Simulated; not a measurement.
System: rock-salt YN. Method: PBE (plane waves, PAW).

Run with plane-wave cutoff 500 eV, 14×14×14 k mesh, Fermi–Dirac smearing 0.05 eV, scalar-relativistic PAW data made under PBE.

Computed at the level's own relaxed cell.

Problem. What does this level give for the volume per atom, equilibrium lattice constant a and band gap?

Solution. 
- volume per atom: 14.76 Å³/atom
- equilibrium lattice constant a: 4.906 Å
- band gap: 0.21 eV (on the SCF k mesh)

Measured, for comparison: equilibrium volume per atom 14.5 Å³/atom, lattice constant a 4.877 Å (temperature not stated, not corrected to a static lattice; as tabulated in Soto et al. (2007), arXiv:cond-mat/0703568). Computed (rounded) less measured: equilibrium volume per atom +1.8 %, lattice constant a +0.6 %.

Spin–orbit coupling is not included.
